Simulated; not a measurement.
## Data sheet: SrTe (DFT)

SrTe:
```cif
data_SrTe
_chemical_formula_sum 'Sr1 Te1'
_space_group_name_H-M_alt 'P 1'
_space_group_IT_number 1
_cell_length_a 4.74188
_cell_length_b 4.74188
_cell_length_c 4.74188
_cell_angle_alpha 60.000
_cell_angle_beta 60.000
_cell_angle_gamma 60.000
loop_
_space_group_symop_operation_xyz
  'x, y, z'
loop_
_atom_site_label
_atom_site_type_symbol
_atom_site_fract_x
_atom_site_fract_y
_atom_site_fract_z
_atom_site_occupancy
Sr1 Sr 0.00000 0.00000 0.00000 1
Te1 Te 0.50000 0.50000 0.50000 1
```

Space group Fm-3m (No. 225), rock salt; conventional cell a = b = c = 6.7060 Å, α = β = γ = 90.00°.

Method: plane-wave PAW r²SCAN. Geometry: relaxed at this level of theory. Other levels are named where they apply.

### Cell and energy

- Volume per atom = 37.70 Å³
- Density = 4.74 g/cm³
- Formation energy from the elements (no fitted shifts) = -2.05 eV/atom

### Electronic structure

- Band gap: 2.17 eV (indirect)
- Valence-band maximum: at Γ
- Conduction-band minimum: at X (3 equivalent valleys)
- Smallest direct gap on the standard path: 2.91 eV
- Electron effective mass: 0.26, 0.26, 1.3 mₑ (principal values)
- Electron effective mass with spin–orbit coupling: 0.26, 0.26, 1.3 mₑ (principal values)
- Hole effective mass, band 1 of 3 at the edge: 0.96 along [100], 0.96 along [110], 0.67 along [111] (mₑ)
- Hole effective mass, band 2 of 3 at the edge: 0.96 along [100], 0.58 along [110], 0.67 along [111] (mₑ)
- Hole effective mass, band 3 of 3 at the edge: 0.17 along [100], 0.20 along [110], 0.20 along [111] (mₑ)
- Hole effective mass with spin–orbit coupling, band 1 of 2 at the edge: 0.88 along [100], 0.66 along [110], 0.61 along [111] (mₑ)
- Hole effective mass with spin–orbit coupling, band 2 of 2 at the edge: 0.21 along [100], 0.23 along [110], 0.24 along [111] (mₑ)
- HSE06 gap on the r²SCAN cell: 2.49 eV
- Gap with spin–orbit coupling: 1.90 eV

### Mechanics

* **Bulk modulus (Birch–Murnaghan fit)**: 34.9 GPa
* **Pressure derivative B′**: 4.2

### Charges

- Bader charges = Sr +1.50, Te -1.50 e

Measured values beside these (the calculation is for a static lattice, so differences also hold thermal and zero-point effects unless the basis says static lattice):

| quantity | measured | r²SCAN | basis and source |
|---|---|---|---|
| a (Å) | 6.659 | 6.706 | temperature not stated; as given in S. C. Rakesh Roshan, N. Yedukondalu, Rajmohan Muthaiah et al., ACS Applied Energy Materials (2021), arXiv:2110.13857 |
| B₀ (GPa) | 39.5 | 34.9 | temperature not stated; as given in S. C. Rakesh Roshan, N. Yedukondalu, Rajmohan Muthaiah et al., ACS Applied Energy Materials (2021), arXiv:2110.13857 |

Symmetry was held in the r²SCAN relaxation. The references are the lowest solids computed at this level, not always the standard phases. Scalar-relativistic: spin–orbit coupling is off unless named, which matters more the heavier the elements.

Potentials: the later of the program's two PAW sets.
